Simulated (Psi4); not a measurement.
# CH4S (SMILES CS), step by step, part 2 of 2

Psi4 1.11. The steps go on from the part before.

## 4. The doublet cation: a structure relaxation at UHF/def2-SVP (density fitting) (run 3)

job.inp

```
memory 1600 mb

molecule {
  1 2
  C     -0.30751324    -0.52742256    -0.61487153
  S      0.94640130     0.18602842     2.50033254
  H     -2.27474837     0.04591657    -0.78221811
  H     -0.19496304    -2.56933778    -0.83327473
  H      0.81138793     0.35679352    -2.09561179
  H      0.66291215     2.69034828     2.41838646
  units bohr
  symmetry c1
}

set {
  basis def2-SVP
  reference uhf
}

energy_value = opt("hf")
```

Started as:

```console
$ psi4 -n 1 job.inp job.out
```

job.out:

```text
Psi4 1.11 release

gradient() will perform analytic gradient computation.

   => Loading Basis Set <=

    Name: DEF2-SVP
    Role: ORBITAL
    Keyword: BASIS

         ---------------------------------------------------------
                                   SCF
                              UHF Reference
                        1 Threads,   1525 MiB Core
         ---------------------------------------------------------

  ==> Geometry <==

    Molecular point group: c1
    Full point group: C1

    Geometry (in Bohr), charge = 1, multiplicity = 2:

       Center              X                  Y                   Z               Mass
    ------------   -----------------  -----------------  -----------------  -----------------
         C           -0.840081051245    -0.530473634981    -2.099340555872    12.000000000000
         S            0.413833488755     0.182977345019     1.015863514128    31.972071174400
         H           -2.807316181245     0.042865495019    -2.266687135872     1.007825032230
         H           -0.727530851245    -2.572388854981    -2.317743755872     1.007825032230
         H            0.278820118755     0.353742445019    -3.580080815872     1.007825032230
         H            0.130344338755     2.687297205019     0.933917434128     1.007825032230

  Running in c1 symmetry.

  Rotational constants: A =      3.46780  B =      0.43103  C =      0.41349 [cm^-1]
  Rotational constants: A = 103962.11169  B =  12921.87931  C =  12396.01138 [MHz]
  Nuclear repulsion =   56.368909930517745

  Charge       = 1
  Multiplicity = 2
  Electrons    = 25
  Nalpha       = 13
  Nbeta        = 12

  ==> Algorithm <==

  SCF Algorithm Type is DF.
  DIIS enabled.
  MOM disabled.
  Fractional occupation disabled.
  Guess Type is SAD.
  Energy threshold   = 1.00e-08
  Density threshold  = 1.00e-08
  Integral threshold = 1.00e-12

  ==> Primary Basis <==

  Basis Set: DEF2-SVP
    Blend: DEF2-SVP
    Number of shells: 26
    Number of basis functions: 52
    Number of Cartesian functions: 54
    Spherical Harmonics?: true
    Max angular momentum: 2

   => Loading Basis Set <=

    Name: (DEF2-SVP AUX)
    Role: JKFIT
    Keyword: DF_BASIS_SCF

  ==> Integral Setup <==

  DFHelper Memory: AOs need 0.007 GiB; user supplied 1.118 GiB.
  SCF_SUBTYPE=INCORE selected. In-core MEM_DF algorithm will be used.
  Using in-core AOs.

  ==> MemDFJK: Density-Fitted J/K Matrices <==

    J tasked:                   Yes
    K tasked:                   Yes
    wK tasked:                   No
    Memory [MiB]:              1144
    Algorithm:                 Core
    Schwarz Cutoff:           1E-12
    Mask sparsity (%):       0.0740
    Fitting Condition:        1E-10

   => Auxiliary Basis Set <=

  Basis Set: (DEF2-SVP AUX)
    Blend: DEF2-UNIVERSAL-JKFIT
    Number of shells: 87
    Number of basis functions: 275
    Number of Cartesian functions: 324
    Spherical Harmonics?: true
    Max angular momentum: 4

  Minimum eigenvalue in the overlap matrix is 9.7766955708E-03.
  Reciprocal condition number of the overlap matrix is 1.9718511216E-03.
    Using symmetric orthogonalization.

  ==> Pre-Iterations <==

  SCF Guess: Superposition of Atomic Densities via on-the-fly atomic UHF (no occupation information).

   -------------------------
    Irrep   Nso     Nmo
   -------------------------
     A         52      52
   -------------------------
    Total      52      52
   -------------------------

  ==> Iterations <==

                           Total Energy        Delta E     RMS |[F,P]|

   @DF-UHF iter SAD:  -437.14223808510934   -4.37142e+02   0.00000e+00
   @DF-UHF iter   1:  -437.19273653316986   -5.04984e-02   5.32420e-03 ADIIS/DIIS
   @DF-UHF iter   2:  -437.25052055677901   -5.77840e-02   1.66603e-03 ADIIS/DIIS
   @DF-UHF iter   3:  -437.25733662432390   -6.81607e-03   6.79710e-04 ADIIS/DIIS
   @DF-UHF iter   4:  -437.25899287271181   -1.65625e-03   2.33636e-04 ADIIS/DIIS
   @DF-UHF iter   5:  -437.25925294240352   -2.60070e-04   9.32717e-05 DIIS
   @DF-UHF iter   6:  -437.25930640443079   -5.34620e-05   3.07383e-05 DIIS
   @DF-UHF iter   7:  -437.25931192316887   -5.51874e-06   1.27026e-05 DIIS
   @DF-UHF iter   8:  -437.25931296755749   -1.04439e-06   6.56582e-06 DIIS
   @DF-UHF iter   9:  -437.25931333451740   -3.66960e-07   2.42522e-06 DIIS
   @DF-UHF iter  10:  -437.25931338108217   -4.65648e-08   6.58043e-07 DIIS
   @DF-UHF iter  11:  -437.25931338351654   -2.43438e-09   2.83951e-07 DIIS
   @DF-UHF iter  12:  -437.25931338406434   -5.47800e-10   1.02144e-07 DIIS
   @DF-UHF iter  13:  -437.25931338414057   -7.62270e-11   3.21155e-08 DIIS
   @DF-UHF iter  14:  -437.25931338414750   -6.93490e-12   1.28799e-08 DIIS
   @DF-UHF iter  15:  -437.25931338414875   -1.25056e-12   4.46033e-09 DIIS
  Energy and wave function converged.

  ==> Post-Iterations <==

   @Spin Contamination Metric:   1.213158529E-02
   @S^2 Expected:                7.500000000E-01
   @S^2 Observed:                7.621315853E-01
   @S   Expected:                5.000000000E-01
   @S   Observed:                5.000000000E-01

    Orbital Energies [Eh]
    ---------------------

    Alpha Occupied:

       1A    -92.291899     2A    -11.508362     3A     -9.325695
       4A     -7.026948     5A     -7.008646     6A     -7.006565
       7A     -1.362971     8A     -1.148484     9A     -0.889089
      10A     -0.860385    11A     -0.801494    12A     -0.763717
      13A     -0.734323

    Alpha Virtual:

      14A     -0.084216    15A     -0.047852    16A      0.021961
      17A      0.051186    18A      0.053873    19A      0.242684
      20A      0.309758    21A      0.325336    22A      0.342930
[... 19 lines left out ...]
    Final Occupation by Irrep:
[... 11 lines left out ...]
    One-Electron Energy =                -706.7784094253570402
[... 25 lines left out ...]
 Dipole X            :          1.3713463           -1.5448331           -0.1734867
[... 109 lines left out ...]
	                                 ==> Convergence Check <==
[... 8 lines left out ...]
	  Convergence Criteria     1.00e-06 *    3.00e-04 *             o    1.20e-03 *             o~
[... 107 lines left out ...]
   @DF-UHF iter   1:  -437.26045115169200   -1.72910e-03   1.34176e-04 ADIIS/DIIS
[... 2 lines left out ...]
   @DF-UHF iter   4:  -437.26048832012543   -6.94278e-07   4.20710e-06 DIIS
[... 2 lines left out ...]
   @DF-UHF iter   7:  -437.26048843811481   -3.88530e-09   3.39089e-07 DIIS
[... 2 lines left out ...]
   @DF-UHF iter  10:  -437.26048843944608   -2.66027e-11   2.59137e-08 DIIS
[... 2 lines left out ...]
  Energy and wave function converged.
[... 5 lines left out ...]
   @S^2 Observed:                7.620466084E-01
[... 3 lines left out ...]
    Final Occupation by Irrep:
[... 11 lines left out ...]
    One-Electron Energy =                -707.3253042171618290
[... 25 lines left out ...]
 Dipole X            :          1.3114496           -1.4901561           -0.1787065
[... 88 lines left out ...]
	                                 ==> Convergence Check <==
[... 8 lines left out ...]
	  Convergence Criteria     1.00e-06 *    3.00e-04 *             o    1.20e-03 *             o
[... 76 lines left out ...]
   @DF-UHF iter   1:  -437.26055522537291   -2.89023e-06   2.38851e-05 DIIS
[... 2 lines left out ...]
   @DF-UHF iter   4:  -437.26055692377400   -4.16761e-08   1.16104e-06 DIIS
[... 2 lines left out ...]
   @DF-UHF iter   7:  -437.26055693356693   -9.15463e-10   1.39907e-07 DIIS
[... 2 lines left out ...]
   @DF-UHF iter  10:  -437.26055693398052   -1.02318e-11   1.16980e-08 DIIS
[... 5 lines left out ...]
   @Spin Contamination Metric:   1.207773870E-02
[... 2 lines left out ...]
   @S   Expected:                5.000000000E-01
[... 9 lines left out ...]
  @DF-UHF Final Energy:  -437.26055693398200
[... 5 lines left out ...]
    Two-Electron Energy =                 213.4008150157207240
[... 25 lines left out ...]
 Dipole Y            :          0.1746978            0.3054958            0.4801936
[... 89 lines left out ...]
	Measures of convergence in internal coordinates in au.
[... 80 lines left out ...]
                           Total Energy        Delta E     RMS |[F,P]|
[... 3 lines left out ...]
   @DF-UHF iter   2:  -437.26056320479893   -2.99728e-07   3.58565e-06 DIIS
[... 2 lines left out ...]
   @DF-UHF iter   5:  -437.26056326510849   -2.09081e-09   2.99401e-07 DIIS
[... 2 lines left out ...]
   @DF-UHF iter   8:  -437.26056326632897   -1.62458e-10   4.75542e-08 DIIS
[... 2 lines left out ...]
  Energy and wave function converged.
[... 5 lines left out ...]
   @S^2 Observed:                7.620842912E-01
[... 3 lines left out ...]
    Final Occupation by Irrep:
[... 11 lines left out ...]
    One-Electron Energy =                -707.1625967817288938
[... 25 lines left out ...]
 Dipole X            :          1.3225726           -1.5011845           -0.1786119
[... 88 lines left out ...]
	                                 ==> Convergence Check <==
[... 8 lines left out ...]
	  Convergence Criteria     1.00e-06 *    3.00e-04 *             o    1.20e-03 *             o
[... 76 lines left out ...]
   @DF-UHF iter   1:  -437.26056371114066   -3.21001e-04   4.45751e-06 DIIS
[... 2 lines left out ...]
   @DF-UHF iter   4:  -437.26056379623691   -7.56233e-09   4.65687e-07 DIIS
[... 2 lines left out ...]
   @DF-UHF iter   7:  -437.26056380015171   -5.00336e-10   8.20494e-08 DIIS
[... 2 lines left out ...]
   @DF-UHF iter  10:  -437.26056380028047   -1.13687e-12   3.63406e-09 DIIS
[... 5 lines left out ...]
   @S^2 Expected:                7.500000000E-01
[... 2 lines left out ...]
   @S   Observed:                5.000000000E-01
[... 36 lines left out ...]
    Final Occupation by Irrep:
              A
    DOCC [    12 ]
    SOCC [     1 ]
    NA   [    13 ]
    NB   [    12 ]

  @DF-UHF Final Energy:  -437.26056380028047

   => Energetics <=

    Nuclear Repulsion Energy =             56.5354293863369293
    One-Electron Energy =                -707.1305443571369551
    Two-Electron Energy =                 213.3345511705195747
    Total Energy =                       -437.2605638002804653

  UHF NO Occupations:
  HONO-2 :   11  A 1.9991673
  HONO-1 :   12  A 1.9953734
  HONO-0 :   13  A 1.0000000
  LUNO+0 :   14  A 0.0046266
  LUNO+1 :   15  A 0.0008327
  LUNO+2 :   16  A 0.0002947
  LUNO+3 :   17  A 0.0002511

Computation Completed

Properties will be evaluated at   0.000000,   0.000000,   0.000000 [a0]

Properties computed using the SCF density matrix

 Multipole Moments:

 ------------------------------------------------------------------------------------
     Multipole            Electronic (a.u.)      Nuclear  (a.u.)        Total (a.u.)
 ------------------------------------------------------------------------------------

 L = 1.  Multiply by 2.5417464519 to convert [e a0] to [Debye]
 Dipole X            :          1.3236295           -1.5027093           -0.1790798
 Dipole Y            :          0.1797828            0.3001953            0.4799782
 Dipole Z            :          3.1491041           -3.4559464           -0.3068423
 Magnitude           :                                                    0.5971606

 ------------------------------------------------------------------------------------

	total time  =          0 seconds =       0.00 minutes

         ------------------------------------------------------------
                                   SCF GRAD
         ------------------------------------------------------------

  ==> Geometry <==

    Molecular point group: c1
    Full point group: C1

    Geometry (in Bohr), charge = 1, multiplicity = 2:

       Center              X                  Y                   Z               Mass
    ------------   -----------------  -----------------  -----------------  -----------------
         C           -0.833119250368    -0.567406602627    -2.089640451709    12.000000000000
         S            0.408539236862     0.194060737651     1.004786581853    31.972071174400
         H           -2.784398136597     0.086661837298    -2.175209472714     1.007825032230
         H           -0.713689624068    -2.607095069766    -2.288866303763     1.007825032230
         H            0.319900441383     0.397608660602    -3.497431887732     1.007825032230
         H            0.137565727178     2.722487703708     0.966818641668     1.007825032230

  Nuclear repulsion =   56.535429386336929

   => Auxiliary Basis Set <=

  Basis Set: (DEF2-SVP AUX)
    Blend: DEF2-UNIVERSAL-JKFIT
    Number of shells: 87
    Number of basis functions: 275
    Number of Cartesian functions: 324
    Spherical Harmonics?: true
    Max angular momentum: 4

  -Total Gradient:
     Atom            X                  Y                   Z
    ------   -----------------  -----------------  -----------------
       1        0.000050842585    -0.000041961956     0.000070778946
       2       -0.000021646964     0.000005319060    -0.000046048174
       3       -0.000002830023     0.000022727773    -0.000016780557
       4       -0.000005095989     0.000007969137     0.000000376731
       5       -0.000021530244     0.000017358191    -0.000011964042
       6        0.000000260636    -0.000011412204     0.000003637101

	total time  =          1 seconds =       0.02 minutes

    			-----------------------------------------

    			 OPTKING 3.0: for geometry optimizations

    			        with contributions from

    			-----------------------------------------

	                            ===> Fragment 1 <==

	 Z (Atomic Numbers)          Masses                          Geom
	       6.000000            12.000000         -0.83311925 -0.56740660 -2.08964045
	      16.000000            31.972071          0.40853924  0.19406074  1.00478658
	       1.000000             1.007825         -2.78439814  0.08666184 -2.17520947
	       1.000000             1.007825         -0.71368962 -2.60709507 -2.28886630
	       1.000000             1.007825          0.31990044  0.39760866 -3.49743189
	       1.000000             1.007825          0.13756573  2.72248770  0.96681864

	 - Coordinate -           - BOHR/RAD -       - ANG/DEG -
	 R(1,2)           =         3.420092           1.809835
	 R(1,3)           =         2.059761           1.089979
	 R(1,4)           =         2.052872           1.086333
[... 11 lines of this table left out ...]
	 D(5,1,2,6)       =         1.046513          59.960803

	        --- Internal Coordinate Step in ANG or DEG, aJ/ANG or AJ/DEG ---
	-------------------------------------------------------------------------------
	           Coordinate      Previous         Force          Change          New
	           ----------      --------        ------          ------        ------
	               R(1,2)       1.80983        0.00039        0.00019       1.81003
	               R(1,3)       1.08998       -0.00009       -0.00002       1.08996
	               R(1,4)       1.08633        0.00007        0.00001       1.08635
[... 11 lines of this table left out ...]
	           D(5,1,2,6)      59.96080        0.00000       -0.07148      59.88932
	-------------------------------------------------------------------------------

	                                 ==> Convergence Check <==

	Measures of convergence in internal coordinates in au.

	Criteria marked as inactive (o), active & met (*), and active & unmet ( ).

	----------------------------------------------------------------------------------------------
	   Step    Total Energy     Delta E     Max Force     RMS Force      Max Disp      RMS Disp
	----------------------------------------------------------------------------------------------
	  Convergence Criteria     1.00e-06 *    3.00e-04 *             o    1.20e-03 *             o
	----------------------------------------------------------------------------------------------
	     5    -437.26056380   -5.34e-07 *    4.75e-05 *    1.79e-05 o    1.61e-03      6.68e-04 o  ~
	----------------------------------------------------------------------------------------------

Next Geometry in Ang
	Fragment 1 (Ang)

	    C  -0.4410500965  -0.3002261503  -1.1058602175
	    S   0.2156456670   0.1026533502   0.5320152015
	    H  -1.4737552313   0.0454223134  -1.1511605932
	    H  -0.3773724536  -1.3795604115  -1.2113601826
	    H   0.1692799736   0.2106824045  -1.8505005056
	    H   0.0735464207   1.4407904338   0.5113563261

    Final optimized geometry and variables:
    Molecular point group: c1
    Full point group: C1

    Geometry (in Bohr), charge = 1, multiplicity = 2:

    C           -0.833119250368    -0.567406602627    -2.089640451709
    S            0.408539236862     0.194060737651     1.004786581853
    H           -2.784398136597     0.086661837298    -2.175209472714
    H           -0.713689624068    -2.607095069766    -2.288866303763
    H            0.319900441383     0.397608660602    -3.497431887732
    H            0.137565727178     2.722487703708     0.966818641668

    Psi4 run time: 0:00:07.58

[set-up sections that repeat, and orbital energies of the middle runs, are left out above]
```

The script printed:

```text
Optimizer: Optimization complete!
```

Wall time 9.6 s (1 thread of Intel Xeon Platinum 8259CL at 2.50GHz (Skylake/Cascade Lake), shared host); peak memory 0.22 GiB.

Steps, from the record of the run:

| step | energy from the first frame kept (eV) | largest force (eV/Å) |
| --- | --- | --- |
| 0 | 0.0000 | 0.8345 |
| 1 | -0.0320 | 0.2139 |
| 2 | -0.0338 | 0.0688 |
| 3 | -0.0340 | 0.0265 |
| 4 | -0.0340 | 0.0050 |

After the run. Bond lengths: C1–S2 1.810 Å, C1–H3 1.090 Å, C1–H4 1.086 Å, C1–H5 1.090 Å, S2–H6 1.346 Å. Angles: C1–S2–H6 99.7°, S2–C1–H3 108.1°, S2–C1–H4 106.7°, S2–C1–H5 108.1°, H3–C1–H4 111.5°, H3–C1–H5 110.7°, H4–C1–H5 111.5°.

## 5. A single-point energy at HF/def2-SVP (density fitting) (run 4)

calc.in

```
memory 1.6 GB

molecule {
  0 1
  C     -0.30055149    -0.56435537    -0.60517156
  S      0.94110629     0.19711166     2.48925497
  H     -2.25182978     0.08971286    -0.69074025
  H     -0.18112269    -2.60404449    -0.80439783
  H      0.85246868     0.40065973    -2.01296272
  H      0.67013279     2.72553876     2.45128848
  units bohr
}


energy('scf/def2-SVP')
```

Started as:

```console
$ psi4 -i calc.in -o calc.out -n 1
```

calc.out, cut to the lines that bear on the results:

```text
[...]
  Running in c1 symmetry.
[...]
  Nuclear repulsion =   56.535437054297084
[...]
  Multiplicity = 1
[...]
  Nalpha       = 13
  Nbeta        = 13
[...]
    Number of basis functions: 52
[...]
   @DF-RHF iter   1:  -437.52053110388476   -3.73484e-01   4.61851e-03 DIIS/ADIIS
[...]
   @DF-RHF iter   8:  -437.56542312044115   -3.53003e-09   1.94435e-07 DIIS
[...]
    Orbital Energies [Eh]
    ---------------------
    Doubly Occupied:
       1A    -91.907368     2A    -11.262377     3A     -8.942938
       4A     -6.631052     5A     -6.629619     6A     -6.627333
       7A     -1.031975     8A     -0.855398     9A     -0.611322
      10A     -0.594427    11A     -0.532843    12A     -0.446591
      13A     -0.350535
[...]
  @DF-RHF Final Energy:  -437.56542312044115
   => Energetics <=
    Nuclear Repulsion Energy =             56.5354370542970841
    One-Electron Energy =                -715.3541736428321656
    Two-Electron Energy =                 221.2533134680938929
    Total Energy =                       -437.5654231204412099
[...]
 Multipole Moments:
 ------------------------------------------------------------------------------------
     Multipole            Electronic (a.u.)      Nuclear  (a.u.)        Total (a.u.)
 ------------------------------------------------------------------------------------
 L = 1.  Multiply by 2.5417464519 to convert [e a0] to [Debye]
 Dipole X            :          1.2348156           -1.5027086           -0.2678930
 Dipole Y            :         -0.0702236            0.3001952            0.2299716
 Dipole Z            :          2.8816111           -3.4559452           -0.5743341
 Magnitude           :                                                    0.6741760
[...]
```

Wall time 3.6 s (1 thread of Intel Xeon Platinum 8259CL at 2.50GHz (Skylake/Cascade Lake), shared host); peak memory 0.19 GiB.

## 6. Results

What follows sums up all 2 parts.

| quantity | value |
| --- | --- |
| run 1, HF/def2-SVP: total energy at the end | -437.56671 Eh |
| run 1, HF/def2-SVP: dipole moment | 1.67 D |
| run 1, HF/def2-SVP: HOMO energy | -9.61 eV |
| run 1, HF/def2-SVP: LUMO energy | 4.45 eV |
| run 1, HF/def2-SVP: HOMO–LUMO gap | 14.06 eV |
| doublet cation, run 2: total energy | -437.25931 Eh |
| doublet cation, run 2: HOMO energy (highest over α and β) | -19.98 eV |
| doublet cation, run 2: LUMO energy (lowest over α and β) | -7.18 eV |
| doublet cation, run 2: ⟨S²⟩ | 0.762 |
| doublet cation, run 3: total energy at the end | -437.26056 Eh |
| doublet cation, run 3: HOMO energy (highest over α and β) | -19.92 eV |
| doublet cation, run 3: LUMO energy (lowest over α and β) | -7.11 eV |
| doublet cation, run 3: ⟨S²⟩ | 0.762 |
| run 4, HF/def2-SVP: total energy | -437.56542 Eh |
| run 4, HF/def2-SVP: dipole moment | 1.71 D |
| run 4, HF/def2-SVP: HOMO energy | -9.54 eV |
| run 4, HF/def2-SVP: HOMO–LUMO gap | 13.99 eV |
| adiabatic ionisation energy (to the doublet cation, no zero-point term) | 8.331 eV |

In words: The adiabatic ionisation energy (to the doublet cation, no zero-point term) is 8.33 eV (192 kcal/mol). The measured adiabatic value is 9.44 eV (NIST CCCBDB), which includes the change in zero-point energy. The optimisation (run 1, HF/def2-SVP) took 5 steps and changed the energy by -0.532 eV. At HF/def2-SVP: Experiment gives 1.52 D for the dipole moment (NIST CCCBDB), so the computed value is 0.15 D (10 %) too high. The optimisation (doublet cation, run 3) took 5 steps and changed the energy by -0.034 eV.
